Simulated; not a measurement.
# SiO (triplet): correlated methods under varied settings at distance Si1–O2 = 3.212 Å

Aim: run SiO (triplet) at one geometry under a spread of methods and options, and see what each costs and gives.

Computed with an electronic-structure code, Gaussian basis. Level: the settings change from run to run.

26 further runs of the same task are left out: 5 for a known fault of the program, 19 that didn't finish, 2 set aside as unsound or not needed. Runs told in other sessions of the task aren't counted.

## 1. What is computed

The geometry derives from a PBE0/def2-TZVP stationary point (not a proven minimum). One bond is set to the value named and the two fragments are kept rigid.

2 atoms, charge 0, spin multiplicity 3.

Atoms are counted from 1 here; the program's logs count them from 0.

No contacts short enough for the rule that draws bonds.

## 2. BCCD(T) on UHF/cc-pVDZ

File in.yaml:

```yaml
crystal:
  periodic: [false, false, false]
  atoms:
    - {symbol: Si, position_ang: [0.000000, 0.000000, 0.000000]}
    - {symbol: O, position_ang: [0.000000, 0.000000, 3.212000]}
basis:
  gaussian: {orbitals: cc-pVDZ, point_charges: [{charge: -0.50, position_ang: [3.858, 0.930, -0.946]}]}
magnetization: {spin_polarized: true, initial_magnetization: 2}
correlation: {method: bccd_t, electrons: outside_noble_gas}
scf: {omitted_lower_state_checks: [cluster_reference]}
output: {forces: true}
```

Run with:

```sh
$ dft run in.yaml --threads 1 --pin off --events-out ev --progress --plain --max-ram 2393MiB
```

The log of the run, cut to the lines that bear on the results:

```text
Functional definition: HF
  name "HF"
  cite "Fock, Z. Phys. 61, 126 (1930) doi:10.1007/BF01340294"
  parent pbe
[...]
317 factors; integrals over basis functions are off by at most 8.6e-4 eV
[...]
mean field -9895.03219601 eV, -363.6357261098 hartree, gradient 1.4e-8 eV, S^2 2.988469; 18 other end points of the search recorded, 0 dependent functions left out
6 core orbitals not correlated: weight in the atoms' cores, before any rotation towards them, 1.000 or more for the frozen orbitals, at most 0.000 for the correlated occupied ones
reference -9895.03219601 eV, -363.6357261098 hartree; 6, 4 occupied and 20, 22 virtual orbitals, 317 factors
second order -3.92146769 eV of doubles, -0.00000000 eV of singles
cycle   1  -4.60320578 eV  change   -6.8e-1 eV  update   7.3e-2
[...]
cycle  16  -5.01380861 eV  change   2.3e-10 eV  update   4.5e-9
perturbative correction -0.14693788 eV, -0.0053998673 hartree
WARN: the results are in doubt because among natural orbitals full CI differs from the method by -0.121 eV
[...]
Total energy: -9900.19294250 eV, -363.8253800450 hartree
Atom 0 at     0.000000     0.000000     0.000000 Å, force     0.103836     0.025031     0.478681 eV/Å
Atom 1 at     0.000000     0.000000     3.212000 Å, force    -0.005594    -0.001349    -0.498112 eV/Å
Dipole moment:     0.078537     0.018932    -0.247656 e Å
In doubt: among natural orbitals full CI differs from the method by -0.121 eV
Checks for a lower state left out: cluster_reference
```

It took 6 s on 1 thread of Arm Neoverse V2, shared host.

From the report: ⟨S²⟩ of the determinant 2.988 (pure triplet: 2.00); correlation -5.1607 eV; largest double amplitude 0.25. The determinant of BCCD(T) (⟨S²⟩ 2.99) is far from a pure spin state, so its energy mixes those of several spin states; that is harmless only where they are near-degenerate. Mind the lines of doubt at the end of the log.

## 3. MRCISD+Q(relaxed)(8,6)/6-31G

File in.yaml:

```yaml
crystal:
  periodic: [false, false, false]
  atoms:
    - {symbol: Si, position_ang: [0.000000, 0.000000, 0.000000]}
    - {symbol: O, position_ang: [0.000000, 0.000000, 3.212000]}
basis:
  gaussian: {orbitals: 6-31G}
magnetization: {spin_polarized: false, initial_magnetization: 2}
correlation: {method: fic_mrcisd_q_relaxed, electrons: outside_noble_gas, active_space: {window: {electrons: 8, orbitals: 6}, states: [{multiplicity: 3, weights: [1, 0.5, 0.5, 1]}]}}
```

Same command.

The log of the run:

```text
Functional definition: HF
  name "HF"
  cite "Fock, Z. Phys. 61, 126 (1930) doi:10.1007/BF01340294"
  parent pbe
  exchange = exact_x
  correlation = 0
373 factors; integrals over basis functions are off by at most 2.9e-8 eV
mean field evaluation 1: about -9888.2449 eV, gradient 2.7e1 eV
mean field evaluation 2: about -9888.2455 eV, gradient 2.7e1 eV
mean field evaluation 4: about -9889.3140 eV, gradient 2.3e1 eV
mean field evaluation 8: about -9890.9806 eV, gradient 2.2e-1 eV
mean field evaluation 16: about -9890.4234 eV, gradient 1.6e1 eV
mean field evaluation 32: about -9891.2422 eV, gradient 2.6e-6 eV
mean field evaluation 64: about -9890.8205 eV, gradient 1.1e1 eV
mean field evaluation 96: about -9892.6209 eV, gradient 2.6e-1 eV
mean field evaluation 128: about -9892.7078 eV, gradient 1.9e-2 eV
mean field evaluation 160: about -9892.7070 eV, gradient 3.4e-2 eV
mean field evaluation 192: about -9892.7079 eV, gradient 3.5e-2 eV
mean field evaluation 224: about -9892.2152 eV, gradient 2.7e-4 eV
mean field evaluation 256: about -9892.6029 eV, gradient 4.7e-1 eV
mean field evaluation 288: about -9890.7656 eV, gradient 3.6e-1 eV
mean field evaluation 320: about -9892.2152 eV, gradient 7.7e-4 eV
mean field evaluation 352: about -9889.9435 eV, gradient 5.4e0 eV
mean field -9892.70802497 eV, -363.5503143992 hartree, gradient 1.4e-6 eV, S^2 2.000000; 23 other end points of the search recorded, 0 dependent functions left out
reference -9892.70802497 eV, -363.5503143992 hartree; 12, 10 occupied and 10, 12 virtual orbitals, 373 factors
state -9894.31222429 eV, -363.6092676371 hartree
state -9894.13053281 eV, -363.6025905980 hartree
state -9894.13053281 eV, -363.6025905980 hartree
state -9893.22142062 eV, -363.5691813414 hartree
contracted CI cycle   1: correlation 0.00000000 eV, 0.0000000000 hartree, residual 1.27e1 eV
contracted CI cycle   2: correlation -2.09427835 eV, -0.0769633100 hartree, residual 2.65e0 eV
contracted CI cycle   3: correlation -2.22679575 eV, -0.0818332344 hartree, residual 1.17e0 eV
contracted CI cycle   4: correlation -2.25153742 eV, -0.0827424741 hartree, residual 5.67e-1 eV
contracted CI cycle   5: correlation -2.25956670 eV, -0.0830375446 hartree, residual 2.38e-1 eV
contracted CI cycle   6: correlation -2.26133696 eV, -0.0831026006 hartree, residual 1.37e-1 eV
contracted CI cycle   7: correlation -2.26208585 eV, -0.0831301216 hartree, residual 1.00e-1 eV
contracted CI cycle   8: correlation -2.26245666 eV, -0.0831437489 hartree, residual 5.97e-2 eV
contracted CI cycle   9: correlation -2.26253067 eV, -0.0831464684 hartree, residual 2.47e-2 eV
contracted CI cycle  10: correlation -2.26254163 eV, -0.0831468714 hartree, residual 8.02e-3 eV
contracted CI cycle  11: correlation -2.26254275 eV, -0.0831469126 hartree, residual 3.44e-3 eV
contracted CI cycle  12: correlation -2.26254303 eV, -0.0831469226 hartree, residual 1.62e-3 eV
contracted CI cycle  13: correlation -2.26254312 eV, -0.0831469259 hartree, residual 9.07e-4 eV
state -9894.31222429 eV, -363.6092676371 hartree; corrected -9896.69496287 eV, -363.6968316647 hartree
contracted CI cycle   1: correlation -0.00000000 eV, -0.0000000000 hartree, residual 1.27e1 eV
contracted CI cycle   2: correlation -2.13166990 eV, -0.0783374238 hartree, residual 2.59e0 eV
contracted CI cycle   3: correlation -2.25391072 eV, -0.0828296912 hartree, residual 1.01e0 eV
contracted CI cycle   4: correlation -2.27159595 eV, -0.0834796114 hartree, residual 5.37e-1 eV
contracted CI cycle   5: correlation -2.27773805 eV, -0.0837053294 hartree, residual 2.26e-1 eV
contracted CI cycle   6: correlation -2.27874212 eV, -0.0837422283 hartree, residual 1.00e-1 eV
contracted CI cycle   7: correlation -2.27893356 eV, -0.0837492635 hartree, residual 3.98e-2 eV
contracted CI cycle   8: correlation -2.27896201 eV, -0.0837503093 hartree, residual 1.62e-2 eV
contracted CI cycle   9: correlation -2.27896864 eV, -0.0837505528 hartree, residual 8.94e-3 eV
contracted CI cycle  10: correlation -2.27897083 eV, -0.0837506331 hartree, residual 6.44e-3 eV
contracted CI cycle  11: correlation -2.27897185 eV, -0.0837506707 hartree, residual 3.06e-3 eV
contracted CI cycle  12: correlation -2.27897203 eV, -0.0837506772 hartree, residual 1.02e-3 eV
contracted CI cycle   1: correlation 0.00000000 eV, 0.0000000000 hartree, residual 1.27e1 eV
contracted CI cycle   2: correlation -2.13166990 eV, -0.0783374238 hartree, residual 2.59e0 eV
contracted CI cycle   3: correlation -2.25391072 eV, -0.0828296912 hartree, residual 1.01e0 eV
contracted CI cycle   4: correlation -2.27159595 eV, -0.0834796114 hartree, residual 5.37e-1 eV
contracted CI cycle   5: correlation -2.27773805 eV, -0.0837053294 hartree, residual 2.26e-1 eV
contracted CI cycle   6: correlation -2.27874212 eV, -0.0837422283 hartree, residual 1.00e-1 eV
contracted CI cycle   7: correlation -2.27893356 eV, -0.0837492635 hartree, residual 3.98e-2 eV
contracted CI cycle   8: correlation -2.27896201 eV, -0.0837503093 hartree, residual 1.62e-2 eV
contracted CI cycle   9: correlation -2.27896864 eV, -0.0837505528 hartree, residual 8.94e-3 eV
contracted CI cycle  10: correlation -2.27897083 eV, -0.0837506331 hartree, residual 6.44e-3 eV
contracted CI cycle  11: correlation -2.27897185 eV, -0.0837506707 hartree, residual 3.06e-3 eV
contracted CI cycle  12: correlation -2.27897203 eV, -0.0837506772 hartree, residual 1.02e-3 eV
state -9894.13053281 eV, -363.6025905980 hartree; corrected -9896.51690165 eV, -363.6902880356 hartree
state -9894.13053281 eV, -363.6025905980 hartree; corrected -9896.51690165 eV, -363.6902880356 hartree
contracted CI cycle   1: correlation 0.00000000 eV, 0.0000000000 hartree, residual 1.27e1 eV
contracted CI cycle   2: correlation -2.13260763 eV, -0.0783718850 hartree, residual 2.69e0 eV
contracted CI cycle   3: correlation -2.26778214 eV, -0.0833394567 hartree, residual 1.18e0 eV
contracted CI cycle   4: correlation -2.29348136 eV, -0.0842838854 hartree, residual 5.75e-1 eV
contracted CI cycle   5: correlation -2.30249345 eV, -0.0846150737 hartree, residual 2.67e-1 eV
contracted CI cycle   6: correlation -2.30526265 eV, -0.0847168397 hartree, residual 1.99e-1 eV
contracted CI cycle   7: correlation -2.30728826 eV, -0.0847912796 hartree, residual 1.88e-1 eV
contracted CI cycle   8: correlation -2.30869057 eV, -0.0848428134 hartree, residual 1.22e-1 eV
contracted CI cycle   9: correlation -2.30903137 eV, -0.0848553378 hartree, residual 5.40e-2 eV
contracted CI cycle  10: correlation -2.30910249 eV, -0.0848579514 hartree, residual 2.32e-2 eV
contracted CI cycle  11: correlation -2.30911980 eV, -0.0848585875 hartree, residual 1.74e-2 eV
contracted CI cycle  12: correlation -2.30913116 eV, -0.0848590050 hartree, residual 1.27e-2 eV
contracted CI cycle  13: correlation -2.30913511 eV, -0.0848591500 hartree, residual 5.21e-3 eV
contracted CI cycle  14: correlation -2.30913568 eV, -0.0848591709 hartree, residual 2.04e-3 eV
contracted CI cycle  15: correlation -2.30913577 eV, -0.0848591743 hartree, residual 6.68e-4 eV
contracted CI cycle   1: correlation -0.00000000 eV, -0.0000000000 hartree, residual 1.27e1 eV
contracted CI cycle   2: correlation -2.13260763 eV, -0.0783718850 hartree, residual 2.69e0 eV
contracted CI cycle   3: correlation -2.26570316 eV, -0.0832630556 hartree, residual 1.23e0 eV
contracted CI cycle   4: correlation -2.29338103 eV, -0.0842801983 hartree, residual 5.88e-1 eV
contracted CI cycle   5: correlation -2.30276386 eV, -0.0846250111 hartree, residual 2.69e-1 eV
contracted CI cycle   6: correlation -2.30550366 eV, -0.0847256967 hartree, residual 1.94e-1 eV
contracted CI cycle   7: correlation -2.30741062 eV, -0.0847957764 hartree, residual 1.82e-1 eV
contracted CI cycle   8: correlation -2.30870574 eV, -0.0848433710 hartree, residual 1.20e-1 eV
contracted CI cycle   9: correlation -2.30903175 eV, -0.0848553518 hartree, residual 5.43e-2 eV
contracted CI cycle  10: correlation -2.30910188 eV, -0.0848579290 hartree, residual 2.45e-2 eV
contracted CI cycle  11: correlation -2.30911945 eV, -0.0848585746 hartree, residual 1.70e-2 eV
contracted CI cycle  12: correlation -2.30913095 eV, -0.0848589972 hartree, residual 1.27e-2 eV
contracted CI cycle  13: correlation -2.30913503 eV, -0.0848591472 hartree, residual 5.63e-3 eV
contracted CI cycle  14: correlation -2.30913567 eV, -0.0848591707 hartree, residual 2.10e-3 eV
contracted CI cycle  15: correlation -2.30913577 eV, -0.0848591742 hartree, residual 7.09e-4 eV
state -9893.22142062 eV, -363.5691813414 hartree; corrected -9895.67357674 eV, -363.6592964169 hartree
Total energy: -9896.29514709 eV, -363.6821387057 hartree
```

Run time: 4.3 s. Hardware: 1 thread of Arm Neoverse V2, shared host.

From the report: 57 determinants; active occupations (of the averaged states) 2.00, 1.67, 1.18, 1.18, 0.99, 0.99.

(Part 1 of 2 ends here.)
